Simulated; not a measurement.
# PH2+ (quintet): correlated methods under varied settings, part 2 of 2

Gaussian basis; the settings change from run to run. Earlier steps stand in the parts before.

**7. CISD/cc-pVTZ**

File in.yaml:

```yaml
crystal:
  periodic: [false, false, false]
  atoms:
    - {symbol: P, position_ang: [0.000000, -0.041813, 0.000000]}
    - {symbol: H, position_ang: [0.000000, 0.642452, -1.239718]}
    - {symbol: H, position_ang: [0.000000, 0.642452, 1.239718]}
basis:
  gaussian: {orbitals: cc-pVTZ}
total_charge: 1
magnetization: {spin_polarized: false, initial_magnetization: 4}
hamiltonian: {pseudopotentials: {relativity: none}}
correlation: {active_space: {ras: {orbitals: [1, 4, 52], electrons: 6, max_holes: 2, max_particles: 2}, fixed_orbitals: true}}
scf: {lower_state_search: off}
```

Started as:

```bash
dft run in.yaml --threads 1 --pin off --events-out ev --progress --plain --max-ram 2393MiB
```

The log of the run:

```text
Functional definition: HF
  name "HF"
  cite "Fock, Z. Phys. 61, 126 (1930) doi:10.1007/BF01340294"
  parent pbe
  exchange = exact_x
  correlation = 0
these checks for a lower state are left out or cut short: stability, starts, cluster_reference, orbital_swaps, neighbouring_geometries, increment
342 factors; integrals over basis functions are off by at most 9.3e-4 eV
mean field evaluation 1: about -9284.2925 eV, gradient 8.6e0 eV
mean field evaluation 2: about -9284.3109 eV, gradient 8.6e0 eV
mean field evaluation 4: about -9285.1399 eV, gradient 6.9e-1 eV
mean field evaluation 8: about -9285.1451 eV, gradient 1.2e-3 eV
mean field -9285.14506769 eV, -341.2227875404 hartree, gradient 1.4e-6 eV, S^2 6.000000; 0 other end points of the search recorded, 0 dependent functions left out
reference -9285.14506769 eV, -341.2227875404 hartree; 10, 6 occupied and 52, 56 virtual orbitals, 342 factors
state -9288.24403275 eV, -341.3366724055 hartree
Total energy: -9288.24403275 eV, -341.3366724055 hartree
Checks for a lower state left out: stability, starts, cluster_reference, orbital_swaps, neighbouring_geometries, increment
```

Wall time 3 s (1 thread of Arm Neoverse V1, shared host).

From the report: 20,831 determinants.

**8. NEVPT2(12,8)/def2-mTZVP**

File in.yaml:

```yaml
crystal:
  periodic: [false, false, false]
  atoms:
    - {symbol: P, position_ang: [0.000000, -0.041813, 0.000000]}
    - {symbol: H, position_ang: [0.000000, 0.642452, -1.239718]}
    - {symbol: H, position_ang: [0.000000, 0.642452, 1.239718]}
basis:
  gaussian: {orbitals: def2-mTZVP}
total_charge: 1
magnetization: {spin_polarized: false, initial_magnetization: 4}
hamiltonian: {pseudopotentials: {relativity: scalar}}
correlation: {method: sc_nevpt2, electrons: all, active_space: {window: {electrons: 12, orbitals: 8}, states: [{multiplicity: 5, weights: [1, 0.5, 1]}], root: 0}}
accuracy: high
scf: {lower_state_search: off}
output: {forces: true}
```

Same command.

The log of the run:

```text
Functional definition: HF
  name "HF"
  cite "Fock, Z. Phys. 61, 126 (1930) doi:10.1007/BF01340294"
  parent pbe
  exchange = exact_x
  correlation = 0
these checks for a lower state are left out or cut short: stability, starts, cluster_reference, orbital_swaps, neighbouring_geometries, increment
470 factors; integrals over basis functions are off by at most 3.6e-9 eV
mean field evaluation 1: about -9303.4846 eV, gradient 8.4e0 eV
mean field evaluation 2: about -9303.4900 eV, gradient 8.4e0 eV
mean field evaluation 4: about -9304.3159 eV, gradient 6.7e-1 eV
mean field evaluation 8: about -9304.3215 eV, gradient 1.7e-3 eV
mean field -9304.32147574 eV, -341.9275075377 hartree, gradient 2.6e-8 eV, S^2 6.000000; 0 other end points of the search recorded, 0 dependent functions left out
reference -9304.32147574 eV, -341.9275075377 hartree; 10, 6 occupied and 18, 22 virtual orbitals, 470 factors
state -9304.23437821 eV, -341.9243067625 hartree
state -9298.25371178 eV, -341.7045213253 hartree
state -9294.84745640 eV, -341.5793437487 hartree
state -9304.23437821 eV, -341.9243067625 hartree; corrected -9306.30344482 eV, -342.0003435579 hartree
state -9298.25371178 eV, -341.7045213253 hartree; corrected -9300.46741450 eV, -341.7858733998 hartree
state -9294.84745640 eV, -341.5793437487 hartree; corrected -9296.77658257 eV, -341.6502378281 hartree
WARN: 3 active orbitals are nearly empty or full. The corrections depend on them more than the energy does, and are more stable in an active space without them
the calculation of the forces begins
Total energy: -9306.30344482 eV, -342.0003435579 hartree
Relativity: scalar
Atom 0 at     0.000000    -0.041813     0.000000 Å, force    -0.000000    -2.360936    -0.000000 eV/Å
Atom 1 at     0.000000     0.642452    -1.239718 Å, force     0.000000     1.180468    -7.387837 eV/Å
Atom 2 at     0.000000     0.642452     1.239718 Å, force     0.000000     1.180468     7.387837 eV/Å
Dipole moment:     0.000000     0.060428     0.000000 e Å
Checks for a lower state left out: stability, starts, cluster_reference, orbital_swaps, neighbouring_geometries, increment
```

Wall time 1.8 s (1 thread of Arm Neoverse V1, shared host).

From the report: 24 determinants; active occupations (of the averaged states) 2.00, 2.00, 2.00, 1.40, 1.40, 1.20, 1.00, 1.00. The report marks this result as in doubt.

**9. CCSD on ROHF/6-31G***

File in.yaml:

```yaml
crystal:
  periodic: [false, false, false]
  atoms:
    - {symbol: P, position_ang: [0.000000, -0.041813, 0.000000]}
    - {symbol: H, position_ang: [0.000000, 0.642452, -1.239718]}
    - {symbol: H, position_ang: [0.000000, 0.642452, 1.239718]}
basis:
  gaussian: {orbitals: "6-31G*"}
total_charge: 1
magnetization: {spin_polarized: false, initial_magnetization: 4}
correlation: {method: ccsd, electrons: all}
output: {forces: true}
```

Same command.

The log of the run:

```text
Functional definition: HF
  name "HF"
  cite "Fock, Z. Phys. 61, 126 (1930) doi:10.1007/BF01340294"
  parent pbe
  exchange = exact_x
  correlation = 0
229 factors; integrals over basis functions are off by at most 8.5e-4 eV
mean field evaluation 1: about -9283.1802 eV, gradient 8.0e0 eV
mean field evaluation 2: about -9283.1931 eV, gradient 8.0e0 eV
mean field evaluation 4: about -9283.8241 eV, gradient 4.9e-1 eV
mean field evaluation 8: about -9283.8271 eV, gradient 1.3e-3 eV
mean field evaluation 16: about -9282.6406 eV, gradient 6.5e0 eV
mean field evaluation 32: about -9281.7946 eV, gradient 2.5e-4 eV
mean field -9283.82708403 eV, -341.1743525341 hartree, gradient 2.9e-6 eV, S^2 6.000000; 3 other end points of the search recorded, 0 dependent functions left out
determinant -9283.82708403 eV, -341.1743525341 hartree, with singles and doubles -9286.34484801 eV, -341.2668786537 hartree
determinant -9281.79460630 eV, -341.0996603552 hartree, with singles and doubles -9284.44804279 eV, -341.1971723475 hartree
reference -9283.82708403 eV, -341.1743525341 hartree; 10, 6 occupied and 13, 17 virtual orbitals, 229 factors
second order -1.90248031 eV of doubles, -0.06024638 eV of singles
cycle   1  -2.51803252 eV  change   -2.7e-4 eV  update   3.2e-4
cycle   2  -2.51816466 eV  change   -1.3e-4 eV  update   1.9e-4
cycle   3  -2.51818122 eV  change   -1.7e-5 eV  update   4.9e-5
cycle   4  -2.51817387 eV  change    7.4e-6 eV  update   2.1e-5
cycle   5  -2.51820431 eV  change   -3.0e-5 eV  update   8.9e-6
cycle   6  -2.51821349 eV  change   -9.2e-6 eV  update   1.5e-6
cycle   7  -2.51821342 eV  change    6.9e-8 eV  update   3.5e-7
the calculation of the forces begins
Total energy: -9286.34529745 eV, -341.2668951704 hartree
Atom 0 at     0.000000    -0.041813     0.000000 Å, force     0.000000    -2.450925     0.000000 eV/Å
Atom 1 at     0.000000     0.642452    -1.239718 Å, force     0.000000     1.225463    -7.416796 eV/Å
Atom 2 at     0.000000     0.642452     1.239718 Å, force    -0.000000     1.225463     7.416796 eV/Å
Dipole moment:     0.000000     0.029807    -0.000000 e Å
```

It took 1.8 s on 1 thread of Arm Neoverse V1, shared host.

From the report: correlation -2.5182 eV; T1 0.011; largest double amplitude 0.10.

**10. MRCISD+Q(relaxed)(6,8)/def2-mTZVP**

in.yaml, as its differences from that of step 9:

```diff
@@ -7,6 +7,5 @@
 basis:
-  gaussian: {orbitals: "6-31G*"}
+  gaussian: {orbitals: def2-mTZVP}
 total_charge: 1
 magnetization: {spin_polarized: false, initial_magnetization: 4}
-correlation: {method: ccsd, electrons: all}
-output: {forces: true}
+correlation: {method: fic_mrcisd_q_relaxed, electrons: valence, active_space: {window: {electrons: 6, orbitals: 8}}}
```

Launched as before.

The log of the run:

```text
Functional definition: HF
  name "HF"
  cite "Fock, Z. Phys. 61, 126 (1930) doi:10.1007/BF01340294"
  parent pbe
  exchange = exact_x
  correlation = 0
247 factors; integrals over basis functions are off by at most 7.6e-4 eV
mean field evaluation 1: about -9283.5829 eV, gradient 8.4e0 eV
mean field evaluation 2: about -9283.5876 eV, gradient 8.4e0 eV
mean field evaluation 4: about -9284.4111 eV, gradient 6.7e-1 eV
mean field evaluation 8: about -9284.4170 eV, gradient 1.7e-3 eV
mean field evaluation 16: about -9284.1727 eV, gradient 1.6e0 eV
mean field -9284.41700110 eV, -341.1960315865 hartree, gradient 2.8e-6 eV, S^2 6.000000; 2 other end points of the search recorded, 0 dependent functions left out
reference -9284.41700110 eV, -341.1960315865 hartree; 10, 6 occupied and 18, 22 virtual orbitals, 247 factors
state -9285.58166491 eV, -341.2388321922 hartree
contracted CI cycle   1: correlation -0.00000000 eV, -0.0000000000 hartree, residual 8.26e0 eV
contracted CI cycle   2: correlation -1.15697271 eV, -0.0425179628 hartree, residual 1.73e0 eV
contracted CI cycle   3: correlation -1.20244814 eV, -0.0441891542 hartree, residual 6.33e-1 eV
contracted CI cycle   4: correlation -1.20992065 eV, -0.0444637637 hartree, residual 2.04e-1 eV
contracted CI cycle   5: correlation -1.21085165 eV, -0.0444979772 hartree, residual 8.20e-2 eV
contracted CI cycle   6: correlation -1.21100472 eV, -0.0445036027 hartree, residual 3.06e-2 eV
contracted CI cycle   7: correlation -1.21102255 eV, -0.0445042580 hartree, residual 1.02e-2 eV
contracted CI cycle   8: correlation -1.21102444 eV, -0.0445043273 hartree, residual 3.15e-3 eV
contracted CI cycle   9: correlation -1.21102461 eV, -0.0445043336 hartree, residual 9.72e-4 eV
state -9285.58166491 eV, -341.2388321922 hartree; corrected -9286.82704797 eV, -341.2845991755 hartree
Total energy: -9286.82704797 eV, -341.2845991755 hartree
```

It took 4.1 s on 1 thread of Arm Neoverse V1, shared host.

From the report: 120 determinants; active occupations 1.95, 1.03, 1.00, 1.00, 0.97, 0.04, 0.01, 0.01.

**11. All runs side by side**

 † marks a result that the program doubts.

| level | correlated | functions | energy (eV) | time |
| --- | --- | --- | --- | --- |
| CASSCF(6,6)/6-31G (mean of several states) |  | 17 | -9282.4589 | 0.61 s |
| MP2 on UHF/def2-mTZVP | outside noble gas | 28 | -9286.1577 | 0.27 s |
| HF (UHF)/cc-pVDZ |  | 28 | -9284.6336 | 0.21 s |
| CCSD(T) on ROHF/6-31G* | outside noble gas | 23 | -9286.1156 | 0.73 s |
| CCSD(T) on ROHF/cc-pVTZ (relativity set) | outside noble gas | 62 | -9308.1862 | 0.84 s |
| CISD/cc-pVTZ | outside noble gas | 62 | -9288.2440 | 3 s |
| NEVPT2(12,8)/def2-mTZVP (lowest root of an average, relativity set) † | all | 28 | -9306.3034 | 1.8 s |
| CCSD on ROHF/6-31G* | all | 23 | -9286.3453 | 1.8 s |
| MRCISD+Q(relaxed)(6,8)/def2-mTZVP | valence | 28 | -9286.8270 | 4.1 s |

**12. Outcome**

The summary covers parts 1 to 2.

| quantity | value |
| --- | --- |
| runs | 9 |
| quickest | HF (UHF)/cc-pVDZ, 0.21 s |
| slowest | MRCISD+Q(relaxed)(6,8)/def2-mTZVP, 4.1 s |

**Reading.** Total energies in different bases, with other cores or another treatment of relativity can't be set against each other. MRCISD+Q(relaxed)(6,8)/def2-mTZVP took 20 times as long as HF (UHF)/cc-pVDZ; the jobs differ in more than the method.
